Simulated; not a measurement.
# CHAlP+ (triplet): one geometry, many settings, part 2 of 2

Gaussian basis; the settings change from run to run. The steps go on from the part before.

### 7 CCSD(T) on ROHF/6-31G

Contents of in.yaml:

```yaml
crystal:
  periodic: [false, false, false]
  atoms:
    - {symbol: Al, position_ang: [0.000000, -0.253363, 1.296835]}
    - {symbol: C, position_ang: [0.000000, 1.076140, -0.019890]}
    - {symbol: P, position_ang: [0.000000, -0.266821, -1.120624]}
    - {symbol: H, position_ang: [0.000000, 2.158231, -0.041450]}
basis:
  gaussian: {orbitals: 6-31G}
total_charge: 1
magnetization: {spin_polarized: false, initial_magnetization: 2}
correlation: {method: ccsd_t, electrons: valence, diis_vectors: 4}
accuracy: high
output: {forces: true}
```

Command:

```
$ dft run in.yaml --threads 1 --pin off --events-out ev --progress --plain --max-ram 2393MiB
```

The program printed:

```text
Functional definition: HF
  name "HF"
  cite "Fock, Z. Phys. 61, 126 (1930) doi:10.1007/BF01340294"
  parent pbe
  exchange = exact_x
  correlation = 0
858 factors; integrals over basis functions are off by at most 3.9e-9 eV
mean field evaluation 1: about -16885.4639 eV, gradient 3.3e1 eV
mean field evaluation 2: about -16885.4713 eV, gradient 3.3e1 eV
mean field evaluation 4: about -16889.1394 eV, gradient 4.0e0 eV
mean field evaluation 8: about -16889.3240 eV, gradient 2.6e-1 eV
mean field evaluation 16: about -16886.1023 eV, gradient 2.9e1 eV
mean field evaluation 32: about -16887.6095 eV, gradient 9.2e-1 eV
mean field evaluation 64: about -16887.4786 eV, gradient 1.0e-2 eV
mean field evaluation 96: about -16885.5840 eV, gradient 1.4e-2 eV
mean field evaluation 128: about -16884.5846 eV, gradient 1.0e1 eV
mean field evaluation 160: about -16886.1406 eV, gradient 7.9e-4 eV
mean field evaluation 192: about -16884.1239 eV, gradient 6.7e0 eV
mean field evaluation 224: about -16885.7402 eV, gradient 7.2e-2 eV
mean field evaluation 256: about -16886.1406 eV, gradient 7.9e-4 eV
mean field -16889.32609181 eV, -620.6712858775 hartree, gradient 5.0e-8 eV, S^2 2.000000; 4 other end points of the search recorded, 0 dependent functions left out
mean field evaluation 288: about -16887.5404 eV, gradient 3.0e-3 eV
mean field evaluation 320: about -16887.4203 eV, gradient 1.5e0 eV
determinant -16889.32609181 eV, -620.6712858775 hartree, with singles and doubles -16894.42606679 eV, -620.8587065011 hartree
determinant -16887.47860641 eV, -620.6033920413 hartree, with singles and doubles -16891.81351334 eV, -620.7626969330 hartree
determinant -16886.76280796 eV, -620.5770869337 hartree, with singles and doubles -16891.72249024 eV, -620.7593518955 hartree
determinant -16886.14063168 eV, -620.5542223771 hartree, with singles and doubles -16891.13665720 eV, -620.7378229286 hartree
11 core orbitals not correlated: weight in the atoms' cores, before any rotation towards them, 1.000 or more for the frozen orbitals, at most 0.000 for the correlated occupied ones
reference -16889.32609181 eV, -620.6712858775 hartree; 7, 5 occupied and 19, 21 virtual orbitals, 858 factors
second order -4.59168851 eV of doubles, -0.06023192 eV of singles
cycle   1  -5.10019655 eV  change   -2.2e-4 eV  update   1.6e-3
cycle   2  -5.10064405 eV  change   -4.5e-4 eV  update   1.1e-3
cycle   3  -5.10058662 eV  change    5.7e-5 eV  update   4.2e-4
cycle   4  -5.10078434 eV  change   -2.0e-4 eV  update   1.8e-4
cycle   5  -5.10110922 eV  change   -3.2e-4 eV  update   5.9e-5
cycle   6  -5.10110990 eV  change   -6.8e-7 eV  update   2.5e-5
cycle   7  -5.10112117 eV  change   -1.1e-5 eV  update   1.4e-5
cycle   8  -5.10109625 eV  change    2.5e-5 eV  update   6.7e-6
cycle   9  -5.10109524 eV  change    1.0e-6 eV  update   2.8e-6
cycle  10  -5.10109568 eV  change   -4.4e-7 eV  update   1.3e-6
cycle  11  -5.10109630 eV  change   -6.3e-7 eV  update   7.6e-7
cycle  12  -5.10109607 eV  change    2.4e-7 eV  update   4.3e-7
cycle  13  -5.10109544 eV  change    6.2e-7 eV  update   2.0e-7
cycle  14  -5.10109542 eV  change    2.3e-8 eV  update   9.2e-8
cycle  15  -5.10109537 eV  change    5.5e-8 eV  update   5.9e-8
cycle  16  -5.10109541 eV  change   -4.5e-8 eV  update   3.6e-8
cycle  17  -5.10109437 eV  change    1.0e-6 eV  update   2.6e-7
cycle  18  -5.10109441 eV  change   -3.8e-8 eV  update   1.0e-7
cycle  19  -5.10109426 eV  change    1.5e-7 eV  update   4.7e-8
cycle  20  -5.10109424 eV  change    1.2e-8 eV  update   1.6e-8
cycle  21  -5.10109423 eV  change    9.4e-9 eV  update   5.9e-9
cycle  22  -5.10109423 eV  change    1.2e-9 eV  update   2.5e-9
cycle  23  -5.10109423 eV  change  -9.8e-11 eV  update   1.2e-9
perturbative correction -0.24417966 eV, -0.0089734371 hartree
the calculation of the forces begins
Total energy: -16894.67136570 eV, -620.8677210701 hartree
Atom 0 at     0.000000    -0.253363     1.296835 Å, force     0.000000    -1.685881     3.025351 eV/Å
Atom 1 at     0.000000     1.076140    -0.019890 Å, force     0.000000     1.060266    -1.659962 eV/Å
Atom 2 at     0.000000    -0.266821    -1.120624 Å, force    -0.000000     0.290309    -1.217733 eV/Å
Atom 3 at     0.000000     2.158231    -0.041450 Å, force    -0.000000     0.335305    -0.147657 eV/Å
Dipole moment:     0.000000    -0.016939     0.525632 e Å
```

Wall time 19 s (1 thread of Intel Xeon at 2.50GHz, shared host).

From the report: correlation -5.3453 eV; T1 0.033; largest double amplitude 0.11.

### 8 CCSDT/STO-3G

in.yaml, as its differences from that of step 7:

```diff
@@ -8,7 +8,6 @@
 basis:
-  gaussian: {orbitals: 6-31G}
+  gaussian: {orbitals: STO-3G}
 total_charge: 1
 magnetization: {spin_polarized: false, initial_magnetization: 2}
-correlation: {method: ccsd_t, electrons: valence, diis_vectors: 4}
-accuracy: high
-output: {forces: true}
+hamiltonian: {xc: {name: r2SCAN}}
+correlation: {method: ccsdt, electrons: outside_noble_gas}
```

The command is unchanged.

The program printed:

```text
Functional definition: r2SCAN
  name "r2SCAN"
  cite "Furness, Kaplan, Ning, Perdew & Sun, J. Phys. Chem. Lett. 11, 8208 (2020) doi:10.1021/acs.jpclett.0c02405"
  cite "Furness, Kaplan, Ning, Perdew & Sun, J. Phys. Chem. Lett. 11, 9248 (2020) doi:10.1021/acs.jpclett.0c03077"
  parent r2scan
  parameter k0 = 0.174
  parameter k1 = 0.065
  parameter a1 = 4.9479
  exchange = r2scan_x(k0 = k0, k1 = k1, a1 = a1)
  correlation = r2scan_c
428 factors; integrals over basis functions are off by at most 2.6e-8 eV
mean field evaluation 1: about -16712.9866 eV, gradient 5.2e1 eV
mean field evaluation 2: about -16712.9660 eV, gradient 5.2e1 eV
mean field evaluation 4: about -16724.6214 eV, gradient 4.2e1 eV
mean field evaluation 8: about -16731.4673 eV, gradient 5.8e-1 eV
mean field evaluation 16: about -16731.4587 eV, gradient 5.2e-5 eV
mean field evaluation 32: about -16728.6690 eV, gradient 1.8e0 eV
mean field evaluation 64: about -16721.2589 eV, gradient 7.3e0 eV
mean field -16731.45873894 eV, -614.8697676658 hartree, gradient 3.8e-6 eV, S^2 2.000000; 2 other end points of the search recorded, 0 dependent functions left out
unrestricted determinant -16699.00153902 eV, -613.6769875691 hartree, S^2 2.6066
11 core orbitals not correlated: weight in the atoms' cores, before any rotation towards them, 0.999 or more for the frozen orbitals, at most 0.000 for the correlated occupied ones
reference -16698.00561739 eV, -613.6403881243 hartree; 7, 5 occupied and 6, 8 virtual orbitals, 428 factors
second order -4.29244358 eV of doubles, -0.18386672 eV of singles
cycle   1  -4.38791885 eV  change    9.0e-2 eV  update   9.4e-2
cycle   2  -4.71047910 eV  change   -3.2e-1 eV  update   4.9e-2
cycle   3  -4.91791463 eV  change   -2.1e-1 eV  update   2.8e-2
cycle   4  -4.94223449 eV  change   -2.4e-2 eV  update   1.4e-2
cycle   5  -4.95375909 eV  change   -1.2e-2 eV  update   9.5e-3
cycle   6  -4.95977198 eV  change   -6.0e-3 eV  update   4.9e-3
cycle   7  -4.96346777 eV  change   -3.7e-3 eV  update   3.0e-3
cycle   8  -4.96374302 eV  change   -2.8e-4 eV  update   1.3e-3
cycle   9  -4.96476461 eV  change   -1.0e-3 eV  update   6.1e-4
cycle  10  -4.96501833 eV  change   -2.5e-4 eV  update   3.0e-4
cycle  11  -4.96517208 eV  change   -1.5e-4 eV  update   1.4e-4
cycle  12  -4.96517961 eV  change   -7.5e-6 eV  update   6.8e-5
cycle  13  -4.96517595 eV  change    3.7e-6 eV  update   3.4e-5
cycle  14  -4.96517298 eV  change    3.0e-6 eV  update   2.2e-5
cycle  15  -4.96518026 eV  change   -7.3e-6 eV  update   1.5e-5
cycle  16  -4.96517532 eV  change    4.9e-6 eV  update   8.3e-6
cycle  17  -4.96517642 eV  change   -1.1e-6 eV  update   4.4e-6
cycle  18  -4.96517832 eV  change   -1.9e-6 eV  update   2.7e-6
cycle  19  -4.96517972 eV  change   -1.4e-6 eV  update   1.6e-6
cycle  20  -4.96517973 eV  change   -3.8e-9 eV  update   8.4e-7
Total energy: -16702.97079712 eV, -613.8228551138 hartree
```

Run time: 12 s. Hardware: 1 thread of Intel Xeon at 2.50GHz, shared host.

From the report: correlation -4.9652 eV; T1 0.020; largest double amplitude 0.21. The orbitals are Kohn-Sham ones, so correlation energy and T1 don't compare with those on Hartree-Fock orbitals.

### 9 BCCD(T) on ROHF/cc-pVDZ

in.yaml, as its differences from that of step 8:

```diff
@@ -8,6 +8,5 @@
 basis:
-  gaussian: {orbitals: STO-3G}
+  gaussian: {orbitals: cc-pVDZ}
 total_charge: 1
 magnetization: {spin_polarized: false, initial_magnetization: 2}
-hamiltonian: {xc: {name: r2SCAN}}
-correlation: {method: ccsdt, electrons: outside_noble_gas}
+correlation: {method: bccd_t, electrons: valence}
```

Launched as before.

The program printed:

```text
Functional definition: HF
  name "HF"
  cite "Fock, Z. Phys. 61, 126 (1930) doi:10.1007/BF01340294"
  parent pbe
  exchange = exact_x
  correlation = 0
551 factors; integrals over basis functions are off by at most 9.8e-4 eV
mean field evaluation 1: about -16887.2270 eV, gradient 3.8e1 eV
mean field evaluation 2: about -16887.2998 eV, gradient 3.7e1 eV
mean field evaluation 4: about -16891.8545 eV, gradient 4.5e0 eV
mean field evaluation 8: about -16892.0484 eV, gradient 8.0e-1 eV
mean field evaluation 16: about -16892.0731 eV, gradient 1.2e-5 eV
mean field evaluation 32: about -16890.0860 eV, gradient 2.4e0 eV
mean field evaluation 64: about -16890.2819 eV, gradient 5.8e-1 eV
mean field evaluation 96: about -16889.4134 eV, gradient 2.2e-1 eV
mean field evaluation 128: about -16888.5206 eV, gradient 3.5e-2 eV
mean field evaluation 160: about -16881.7314 eV, gradient 4.3e1 eV
mean field evaluation 192: about -16887.8744 eV, gradient 1.6e1 eV
mean field evaluation 224: about -16889.0552 eV, gradient 5.1e0 eV
mean field evaluation 256: about -16884.0516 eV, gradient 1.9e1 eV
mean field -16892.07307366 eV, -620.7722355988 hartree, gradient 1.4e-6 eV, S^2 2.000000; 4 other end points of the search recorded, 0 dependent functions left out
mean field evaluation 288: about -16892.2452 eV, gradient 1.4e-1 eV
mean field evaluation 320: about -16890.1029 eV, gradient 2.0e-2 eV
determinant -16892.07307366 eV, -620.7722355988 hartree, with singles and doubles -16899.98747623 eV, -621.0630845284 hartree
determinant -16890.29445141 eV, -620.7068724366 hartree, with singles and doubles -16897.57722608 eV, -620.9745094692 hartree
determinant -16889.41560208 eV, -620.6745753192 hartree, with singles and doubles -16897.41063787 eV, -620.9683874655 hartree
determinant -16888.88754777 eV, -620.6551696814 hartree, with singles and doubles -16896.81066516 eV, -620.9463388750 hartree
11 core orbitals not correlated: weight in the atoms' cores, before any rotation towards them, 1.000 or more for the frozen orbitals, at most 0.000 for the correlated occupied ones
reference -16892.07307366 eV, -620.7722355988 hartree; 7, 5 occupied and 37, 39 virtual orbitals, 551 factors
second order -7.21008574 eV of doubles, -0.09303118 eV of singles
cycle   1  -7.89136410 eV  change    2.3e-2 eV  update   8.8e-3
cycle   2  -7.90211066 eV  change   -1.1e-2 eV  update   3.3e-3
cycle   3  -7.89847514 eV  change    3.6e-3 eV  update   2.2e-3
cycle   4  -7.89821305 eV  change    2.6e-4 eV  update   1.2e-3
cycle   5  -7.89899227 eV  change   -7.8e-4 eV  update   5.1e-4
cycle   6  -7.89898482 eV  change    7.5e-6 eV  update   2.0e-4
cycle   7  -7.89899204 eV  change   -7.2e-6 eV  update   8.7e-5
cycle   8  -7.89896969 eV  change    2.2e-5 eV  update   5.0e-5
cycle   9  -7.89896288 eV  change    6.8e-6 eV  update   2.9e-5
cycle  10  -7.89895536 eV  change    7.5e-6 eV  update   1.3e-5
perturbative correction -0.45432012 eV, -0.0166959565 hartree
Total energy: -16900.42634914 eV, -621.0792128106 hartree
```

Wall time 21 s (1 thread of Intel Xeon at 2.50GHz, shared host).

From the report: correlation -8.3533 eV; largest double amplitude 0.10.

### 10 CCSD(T) on ROHF/cc-pVDZ

in.yaml, as its differences from that of step 9:

```diff
@@ -11,2 +11,5 @@
 magnetization: {spin_polarized: false, initial_magnetization: 2}
-correlation: {method: bccd_t, electrons: valence}
+correlation: {method: ccsd_t, electrons: outside_noble_gas}
+accuracy: high
+scf: {lower_state_search: light}
+output: {forces: true}
```

Same command.

The program printed:

```text
Functional definition: HF
  name "HF"
  cite "Fock, Z. Phys. 61, 126 (1930) doi:10.1007/BF01340294"
  parent pbe
  exchange = exact_x
  correlation = 0
1202 factors; integrals over basis functions are off by at most 3.6e-9 eV
mean field evaluation 1: about -16887.2229 eV, gradient 3.8e1 eV
mean field evaluation 2: about -16887.3004 eV, gradient 3.7e1 eV
mean field evaluation 4: about -16891.8544 eV, gradient 4.5e0 eV
mean field evaluation 8: about -16892.0483 eV, gradient 8.2e-1 eV
mean field evaluation 16: about -16892.0732 eV, gradient 1.6e-8 eV
mean field evaluation 32: about -16887.9651 eV, gradient 8.1e0 eV
mean field evaluation 64: about -16890.2818 eV, gradient 5.7e-1 eV
mean field evaluation 96: about -16889.4134 eV, gradient 2.3e-1 eV
mean field evaluation 128: about -16888.5208 eV, gradient 4.4e-2 eV
mean field evaluation 160: about -16887.4289 eV, gradient 2.7e1 eV
mean field evaluation 192: about -16888.9087 eV, gradient 2.9e0 eV
mean field evaluation 224: about -16889.3627 eV, gradient 1.3e0 eV
mean field evaluation 256: about -16885.1726 eV, gradient 1.5e1 eV
mean field evaluation 288: about -16888.4270 eV, gradient 3.6e-2 eV
mean field evaluation 320: about -16889.3051 eV, gradient 1.9e0 eV
mean field -16892.07315595 eV, -620.7722386228 hartree, gradient 1.8e-8 eV, S^2 2.000000; 4 other end points of the search recorded, 0 dependent functions left out
mean field evaluation 352: about -16892.3034 eV, gradient 2.0e-4 eV
mean field evaluation 384: about -16890.3762 eV, gradient 5.2e-3 eV
determinant -16892.07315595 eV, -620.7722386228 hartree, with singles and doubles -16899.98755513 eV, -621.0630874279 hartree
determinant -16890.29453014 eV, -620.7068753297 hartree, with singles and doubles -16897.57730971 eV, -620.9745125427 hartree
determinant -16889.41568684 eV, -620.6745784341 hartree, with singles and doubles -16897.41073313 eV, -620.9683909663 hartree
determinant -16888.88762943 eV, -620.6551726823 hartree, with singles and doubles -16896.81075873 eV, -620.9463423135 hartree
11 core orbitals not correlated: weight in the atoms' cores, before any rotation towards them, 1.000 or more for the frozen orbitals, at most 0.000 for the correlated occupied ones
reference -16892.07315595 eV, -620.7722386228 hartree; 7, 5 occupied and 37, 39 virtual orbitals, 1202 factors
second order -7.21010668 eV of doubles, -0.09303136 eV of singles
cycle   1  -7.91397567 eV  change    4.2e-4 eV  update   1.5e-3
cycle   2  -7.91448737 eV  change   -5.1e-4 eV  update   1.1e-3
cycle   3  -7.91404132 eV  change    4.5e-4 eV  update   5.0e-4
cycle   4  -7.91417120 eV  change   -1.3e-4 eV  update   2.2e-4
cycle   5  -7.91451890 eV  change   -3.5e-4 eV  update   6.6e-5
cycle   6  -7.91457219 eV  change   -5.3e-5 eV  update   3.0e-5
cycle   7  -7.91454037 eV  change    3.2e-5 eV  update   1.4e-5
cycle   8  -7.91453405 eV  change    6.3e-6 eV  update   5.4e-6
cycle   9  -7.91453236 eV  change    1.7e-6 eV  update   2.5e-6
cycle  10  -7.91453307 eV  change   -7.1e-7 eV  update   7.7e-7
cycle  11  -7.91453258 eV  change    4.9e-7 eV  update   3.4e-7
cycle  12  -7.91453242 eV  change    1.7e-7 eV  update   1.5e-7
cycle  13  -7.91453246 eV  change   -4.7e-8 eV  update   7.9e-8
cycle  14  -7.91453242 eV  change    4.5e-8 eV  update   4.7e-8
cycle  15  -7.91453240 eV  change    1.5e-8 eV  update   3.6e-8
cycle  16  -7.91453273 eV  change   -3.3e-7 eV  update   1.8e-7
cycle  17  -7.91453270 eV  change    3.1e-8 eV  update   7.0e-8
cycle  18  -7.91453275 eV  change   -4.9e-8 eV  update   4.0e-8
cycle  19  -7.91453275 eV  change   -4.6e-9 eV  update   1.9e-8
cycle  20  -7.91453274 eV  change    1.2e-8 eV  update   8.3e-9
cycle  21  -7.91453274 eV  change    5.6e-9 eV  update   4.0e-9
cycle  22  -7.91453273 eV  change    2.2e-9 eV  update   1.7e-9
cycle  23  -7.91453273 eV  change  -8.0e-10 eV  update  9.9e-10
perturbative correction -0.43673073 eV, -0.0160495581 hartree
the calculation of the forces begins
Total energy: -16900.42441941 eV, -621.0791418943 hartree
Atom 0 at     0.000000    -0.253363     1.296835 Å, force     0.000000    -1.348236     1.852863 eV/Å
Atom 1 at     0.000000     1.076140    -0.019890 Å, force     0.000000    -0.790854    -2.302296 eV/Å
Atom 2 at     0.000000    -0.266821    -1.120624 Å, force    -0.000000     1.389008     0.553924 eV/Å
Atom 3 at     0.000000     2.158231    -0.041450 Å, force    -0.000000     0.750082    -0.104492 eV/Å
Dipole moment:    -0.000000    -0.033146     0.500043 e Å
```

Run time: 55 s. Hardware: 1 thread of Intel Xeon at 2.50GHz, shared host; peak memory 0.35 GiB.

From the report: correlation -8.3513 eV; T1 0.031; largest double amplitude 0.10.

### 11 The runs in one table

Where basis and cores are those of an earlier RCCSDT(Q)/cc-pVDZ run (-16900.4959 eV), and the state is the same kind, the miss against it is given.

```csv
level,correlated,functions,energy (eV),from RCCSDT(Q) (meV),time
BCCD(T)/STO-3G (on B3LYP orbitals),outside noble gas,24,-16702.9439,,8 s
BCCD on ROHF/cc-pVDZ,outside noble gas,55,-16899.9720,523.9,14 s
CCSD(T) on ROHF/6-31G*,valence,55,-16899.2284,,27 s
CISD/def2-SVP,valence,55,-16893.1469,,11 s
BCCD(T) on ROHF/def2-SVP,valence,55,-16894.3481,,30 s
CCSD(T) on ROHF/6-31G,valence,37,-16894.6714,,19 s
CCSDT/STO-3G (on r2SCAN orbitals),outside noble gas,24,-16702.9708,,12 s
BCCD(T) on ROHF/cc-pVDZ,valence,55,-16900.4263,69.6,21 s
CCSD(T) on ROHF/cc-pVDZ,outside noble gas,55,-16900.4244,71.5,55 s
```

### 12 What came out

This closing draws on all 2 parts.

```
quantity                                    value
    runs                                        9
quickest  BCCD(T)/STO-3G (on B3LYP orbitals), 8 s
 slowest            CCSD(T) on ROHF/cc-pVDZ, 55 s
```

In words: Total energies in different bases, with other cores or another treatment of relativity can't be set against each other. CCSD(T) on ROHF/cc-pVDZ took 7 times as long as BCCD(T)/STO-3G (on B3LYP orbitals); the jobs differ in more than the method. Among the correlated runs with a miss given, it spans +70 to +524 meV.
